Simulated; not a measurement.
Problem. BaTiO3 (cubic perovskite, space group No. 221) is relaxed with the unnamed program at the r²SCAN level (PAW). What lattice parameters of the conventional cell result?

Solution. a = 3.994 Å.

Problem. Is it a metal or does it have a gap at this level?

Solution. A gap of 2.18 eV, indirect.

Measured, for comparison: gap (eV) 3.20 [temperature not stated; as given in Yu-ichiro Matsushita, Kazuma Nakamura, Atsushi Oshiyama, Physical Review B (2011), arXiv:1104.2769] against 2.18; a (Å) 4.001 [high temperature; as given in Yubo Zhang, Jianwei Sun, John P. Perdew et al., Physical review. B. (2017), arXiv:1702.04817] against 3.994. The calculation is for a static lattice.

Space group Pm-3m (cubic perovskite). This is a known high-temperature phase of the composition, computed here at zero pressure and temperature. The cell was relaxed with r²SCAN under the symmetry of its start. At this level the phase is dynamically unstable (imaginary phonons). The run is not spin-polarised. Spin–orbit coupling is left out.

Potentials: the earlier of the program's two PAW sets. The files were generated under PBE; for other functionals the program regenerates the frozen cores, and for LDA and PBEsol the local potential too.
